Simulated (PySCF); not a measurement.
Isomers of C5H7N: computed energies against enthalpies of formation

**Experimental background.**

From CRC Handbook of Chemistry and Physics, for the gas at 298.15 K: enthalpy of formation of `Cc1ccc[nH]1` (2-methyl-1H-pyrrole) 74 kJ/mol; enthalpy of formation of `Cn1cccc1` 103.1 kJ/mol.

How close the calculation comes is told at the end.

Differences of these values give the isomerisation enthalpies. Geometries: PBE0-D3(BJ)/def2-SVP; runs in PySCF, gas phase, with a dispersion term only where the level names one. Total electronic energies (Eh):

```tsv
SMILES	PBE0-D3(BJ)/def2-SVP
Cc1ccc[nH]1	-249.02853
Cn1cccc1	-249.01697
```

Geometry of `Cc1ccc[nH]1` (Å):
```
atom  x, y, z in Å
C1     1.7131   -0.5130    1.0021
C2     0.4682   -0.1689    0.2635
C3     0.1020   -0.3919   -1.0502
C4    -1.2025    0.1443   -1.2364
C5    -1.5964    0.6792   -0.0300
N6    -0.5779    0.4819    0.8626
H7     2.2264    0.3823    1.3924
H8     2.4136   -1.0297    0.3329
H9     1.5178   -1.1816    1.8579
H10    0.7175   -0.8915   -1.7964
H11   -1.7885    0.1390   -2.1534
H12   -2.5157    1.1822    0.2615
H13   -0.5925    0.7741    1.8293
```

Geometry of `Cn1cccc1` (Å):
```
atom  x, y, z in Å
C1     1.9978    0.0668    0.1620
N2     0.5653    0.0595    0.0281
C3    -0.2187   -1.0606   -0.0307
C4    -1.5224   -0.6685   -0.2522
C5    -1.5216    0.7494   -0.3360
C6    -0.2180    1.1652   -0.1625
H7     2.3215    0.9935    0.6556
H8     2.5032   -0.0041   -0.8155
H9     2.3195   -0.7802    0.7836
H10    0.2152   -2.0509    0.0940
H11   -2.3823   -1.3306   -0.3334
H12   -2.3814    1.3976   -0.4948
H13    0.2160    2.1633   -0.1556
```

Zero-point and thermal terms are left out, so the computed numbers are electronic energies.

## Comparison

Relative to `Cc1ccc[nH]1`, the lowest by measurement, in kJ/mol (measured: enthalpies at 298.15 K; computed: electronic energies):

```tsv
SMILES	measured	PBE0-D3(BJ)/def2-SVP
Cc1ccc[nH]1	0.0	0.0
Cn1cccc1	29.1	30.3
```

Measured values: 74 kJ/mol (298.15 K; CRC Handbook of Chemistry and Physics) for the first row; the others come from the same table. Unsigned miss: PBE0-D3(BJ)/def2-SVP 1.2 kJ/mol. Where a level misses, the cause wasn't examined.

Run times: of two timed runs behind this (PBE0-D3(BJ)/def2-SVP geometry optimisation; inputs of 13 atoms), the shorter took 23 s of wall time and the longer 67 s, on one thread of Arm Neoverse V1 (where recorded). Some hosts were shared, so the times are rough.
